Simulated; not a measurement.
# AlN, first-principles data

AlN:
```
CELL_PARAMETERS angstrom
      0.00000     2.18857     2.18857
      2.18857     0.00000     2.18857
      2.18857     2.18857     0.00000
ATOMIC_POSITIONS crystal
  Al 0.00000 0.00000 0.00000
  N  0.25000 0.25000 0.25000
```

Space group F-43m (No. 216), zinc blende; conventional cell a = 4.3771 Å, b = 4.3771 Å, c = 4.3771 Å, α = 90.00°, β = 90.00°, γ = 90.00°.

Method: plane-wave PAW PBEsol. Geometry: relaxed at this level of theory. Other levels are named where they apply.

**Cell and energy**

* **Volume per atom**: 10.48 Å³
* **Density**: 3.25 g/cm³
* **Formation energy from the elements (no fitted shifts)**: -1.44 eV/atom

**Electronic structure**

- Band gap = 3.19 eV (indirect)
- Valence-band maximum = at Γ
- Conduction-band minimum = at X (3 equivalent valleys)
- Smallest direct gap on the standard path = 4.06 eV
- Electron effective mass = 0.32, 0.32, 0.52 mₑ (principal values)
- Hole effective mass, band 1 of 3 at the edge = 1.4 along [100], 4.3 along [111] (mₑ)
- Hole effective mass, band 2 of 3 at the edge = 1.4 along [100], 1.4 along [110], 4.3 along [111] (mₑ)
- Hole effective mass, band 3 of 3 at the edge = 0.31 along [100], 0.25 along [110], 0.24 along [111] (mₑ)
- HSE06 gap on the PBEsol cell = 4.55 eV

**Mechanics**

- Bulk modulus (Birch–Murnaghan fit): 200 GPa
- Pressure derivative B′: 3.9
- Elastic constants (relaxed ions, GPa): C11 = 286, C12 = 158, C44 = 179
- Mechanical stability: stable (all eigenvalues of C positive)
- Hill bulk and shear moduli: 201 and 119 GPa
- Young's modulus: 298 GPa
- Poisson's ratio: 0.25
- Debye temperature from the elastic constants: 914 K
- Piezoelectric stress constants (proper, relaxed ions, C/m²): e14 = e25 = e36 = 0.58

**Dielectric response**

- Electronic dielectric constant ε∞ (DFPT): 4.65
- Born charges (a third of the trace): Al +2.55, N -2.55 e

Measured values beside these (the calculation is for a static lattice, so differences also hold thermal and zero-point effects unless the basis says static lattice):

| quantity | measured | PBEsol | basis and source |
|---|---|---|---|
| gap (eV) | 5.34 | 3.19; HSE06 4.55 | temperature not stated; as given in Daiki Deguchi, Kazunori Sato, Hiori Kino et al., Japanese Journal of Applied Physics (2016), arXiv:1512.06930 |

Symmetry was held in the PBEsol relaxation. Signs of piezoelectric constants follow the polarity of the cell as given. The references are the lowest solids computed at this level, not always the standard phases (solids in place of the gases).

Potentials: the earlier of the program's two PAW sets. The files were generated under PBE; for other functionals the program regenerates the frozen cores, and for LDA and PBEsol the local potential too.
